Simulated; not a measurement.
# Al₂C (singlet): trial inputs and their diagnosis

3 inputs are run for Al₂C (singlet) as typed; the log has to tell whether the result can be used and what must change.

The runs use an electronic-structure code, Gaussian basis; the settings change from run to run.

33 further runs of the same task are left out: 17 that didn't finish, 16 set aside as unsound or not needed.

## Step 1: The system

The geometry is a PBE0/def2-TZVP stationary point (not a proven minimum) of the parent state, kept for this charge and spin.

3 atoms, charge 0, spin multiplicity 1.

Atoms are counted from 1 here; the program's logs count them from 0.

Bond lengths: Al1–Al2 2.681 Å, Al2–C3 1.896 Å. Angles: Al1–Al2–C3 180.0°.

## Step 2: Input 1

File in.yaml:

```yaml
crystal:
  periodic: [false, false, false]
  atoms:
    - {symbol: Al, position_ang: [0.000000, 0.000000, 2.419367]}
    - {symbol: Al, position_ang: [0.000000, 0.000000, -0.261933]}
    - {symbol: C, position_ang: [0.000000, 0.000000, -2.157433]}
basis:
  gaussian: {orbitals: cc-pVDZ}
magnetization: {spin_polarized: false}
hamiltonian: {xc: {name: PBE}, pseudopotentials: {relativity: scalar}}
correlation: {method: ccsd_t, frozen_orbitals: {Al: 20}}
scf: {omitted_lower_state_checks: [cluster_reference]}
output: {forces: true}
```

On the command line:

```
$ dft run in.yaml --threads 1 --pin off --events-out ev --progress --plain --max-ram 2393MiB
```

What it wrote:

```text
Functional definition: PBE
  name "PBE"
  cite "Perdew, Burke & Ernzerhof, Phys. Rev. Lett. 77, 3865 (1996) doi:10.1103/PhysRevLett.77.3865"
  parent pbe
  parameter kappa = 0.804
  parameter beta = 0.06672455060314922
  exchange = pbe_x(kappa = kappa, mu = beta*pi^2/3)
  correlation = pbe_c(beta = beta)
these checks for a lower state are left out or cut short: cluster_reference
Error: "frozen_orbitals" has no count for C
```

Run time: 0.06 s. Hardware: 1 thread of Arm Neoverse V1, shared host.

What is wrong: The run was refused. The frozen-orbital counts are incomplete or too large. Fix: leave frozen_orbitals out, or give each element a count that its core has.

## Step 3: Input 2

File in.yaml:

```yaml
crystal:
  periodic: [false, false, false]
  atoms:
    - {symbol: Al, position_ang: [0.000000, 0.000000, 2.419367]}
    - {symbol: Al, position_ang: [0.000000, 0.000000, -0.261933]}
    - {symbol: C, position_ang: [0.000000, 0.000000, -2.157433]}
basis:
  gaussian: {orbitals: "6-31G*"}
correlation: {active_space: {window: {electrons: 2, orbitals: 2}, states: [{multiplicity: 1, irrep: T2g, weights: [1]}]}}
scf: {omitted_lower_state_checks: [cluster_reference]}
```

Launched as before.

What it wrote:

```text
Functional definition: HF
  name "HF"
  cite "Fock, Z. Phys. 61, 126 (1930) doi:10.1007/BF01340294"
  parent pbe
  exchange = exact_x
  correlation = 0
these checks for a lower state are left out or cut short: cluster_reference
857 factors; integrals over basis functions are off by at most 1.8e-7 eV
mean field evaluation 1: about -14176.0279 eV, gradient 4.5e1 eV
mean field evaluation 2: about -14176.0333 eV, gradient 4.5e1 eV
mean field evaluation 4: about -14184.0866 eV, gradient 1.4e1 eV
mean field evaluation 8: about -14186.2068 eV, gradient 1.2e0 eV
mean field evaluation 16: about -14186.3853 eV, gradient 1.5e0 eV
mean field evaluation 32: about -14186.2138 eV, gradient 3.9e-1 eV
mean field evaluation 64: about -14184.1504 eV, gradient 4.6e-5 eV
mean field evaluation 96: about -14175.1933 eV, gradient 3.6e1 eV
mean field evaluation 128: about -14184.2948 eV, gradient 1.2e0 eV
mean field evaluation 160: about -14188.1678 eV, gradient 1.7e-1 eV
mean field evaluation 192: about -14188.0720 eV, gradient 3.2e0 eV
mean field evaluation 224: about -14180.1622 eV, gradient 7.8e-2 eV
mean field -14188.16855859 eV, -521.4055774421 hartree, gradient 5.8e-6 eV, S^2 0.000000; 13 other end points of the search recorded, 0 dependent functions left out
reference -14188.16855859 eV, -521.4055774421 hartree; 16, 16 occupied and 37, 37 virtual orbitals, 857 factors
Error: the irrep T2g is not accepted for these orbitals, which take A1, B1, B2, A2, or 1 to 4
```

Wall time 2.5 s (1 thread of Arm Neoverse V1, shared host).

Diagnosis: The run stopped with an error. The symmetry label isn't in the molecule's group. To mend it, name an irrep that the log lists.

## Step 4: Input 3

File in.yaml:

```yaml
crystal:
  periodic: [false, false, false]
  atoms:
    - {symbol: Al, position_ang: [0.000000, 0.000000, 2.419367]}
    - {symbol: Al, position_ang: [0.000000, 0.000000, -0.261933]}
    - {symbol: C, position_ang: [0.000000, 0.000000, -2.157433]}
basis:
  gaussian: {orbitals: STO-3G}
correlation: {active_space: {window: {electrons: 2, orbitals: 2}, states: [{multiplicity: 1, weights: [1, 1]}], root: 2}}
scf: {lower_state_search: light}
```

Same command.

What it wrote:

```text
Error: the active space averages no state 2, counted from zero
```

Wall time 0.03 s (1 thread of Arm Neoverse V1, shared host).

What is wrong: The run was refused. The root asked for lies beyond the states averaged. Fix: average more states or name a lower root.

## Step 5: Summary

```csv
input,level,ended,cause,time
1,CCSD(T)/cc-pVDZ,refused,the frozen-orbital counts are incomplete or too large,0.06 s
2,"CASSCF(2,2)/6-31G*",stopped by an error,the symmetry label isn't in the molecule's group,2.5 s
3,"CASSCF(2,2)/STO-3G",refused,the root asked for lies beyond the states averaged,0.03 s
```

2 refused, 1 stopped by an error.
